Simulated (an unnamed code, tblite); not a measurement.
## How well does each level of theory give the band gap of CaB6-type CaB₆?

Reference value: 1 eV (measured, temperature not stated, not corrected to a static lattice; as tabulated in Wu et al. (2004), arXiv:cond-mat/0401246).

What do GFN1-xTB, LDA, PBE, PBE-D3(BJ), PBE-D4, r²SCAN, HSE06, G0W0@PBEsol, G0W0@PBEsol+SOC give, and how far is each from the reference?


| level (code) | value (eV) | cell (Å³/atom) | difference (eV) |
|---|---|---|---|
| GFN1-xTB (tblite) | 0.08 | 10.87 | -0.92 |
| LDA (unnamed code) | 0.00 | 9.76 | -1.00 |
| PBE (unnamed code) | 0.00 | 10.19 | -1.00 |
| PBE-D3(BJ) (unnamed code) | 0.07 | 9.96 | -0.93 |
| PBE-D4 (unnamed code) | 0.07 | 9.97 | -0.93 |
| r²SCAN (unnamed code) | 0.00 | 10.11 | -1.00 |
| HSE06 (unnamed code) | 0.41 (direct) | 10.10 | -0.59 |
| G0W0@PBEsol (unnamed code) | 1.49 (direct) | 10.17 | +0.49 |
| G0W0@PBEsol+SOC (unnamed code) | 1.49 | 10.17 | +0.49 |

Leaving aside GFN1-xTB and the two G0W0 rows (doubts noted below), the nearest is HSE06 (-0.59 eV). The semilocal levels, with or without dispersion, are the farthest: they give no gap or next to none. No level tried lands within 0.3 eV. No gap at all, against the measurement: LDA, PBE, r²SCAN.

Density-functional gaps are differences of (generalised) Kohn–Sham levels of a static lattice; semilocal ones lie below quasiparticle gaps as a rule. Measured gaps hold zero-point and thermal shifts unless a correction is named. A gap of zero means that the bands touch or overlap; how far they overlap is not shown.  GFN1-xTB, PBE-D3(BJ), PBE-D4: the gap is read on the k mesh or supercell of the run alone and can be too large, so that their small gaps may be none at all. GFN1-xTB: the method was fitted mainly to molecules. PBE-D4: a distance in the relaxed structure lies near a switch of the dispersion term, which can move the cell. G0W0@PBEsol, G0W0@PBEsol+SOC: the boron position of this cell (x = 0.212) differs from later refinements and from the relaxed one (0.202 in PBE). In this cell PBEsol itself already has a gap of 0.43 eV, while PBE has none in its relaxed cell, so much of the G0W0 gap may come from the boron position, and these rows don't test G0W0 itself. G0W0@PBEsol+SOC: spin–orbit coupling enters as the shift of the gap found with a semilocal functional. Values are at the level's own equilibrium cell; G0W0@PBEsol at the measured cell; G0W0@PBEsol+SOC at the measured cell. Cutoffs and k meshes differ between the levels. The unnamed code's density-functional and Hartree–Fock values are scalar-relativistic unless marked +SOC, with PAW data made under PBE.

Differences are worked out from the printed values.

The unnamed code is a program for electronic structure.
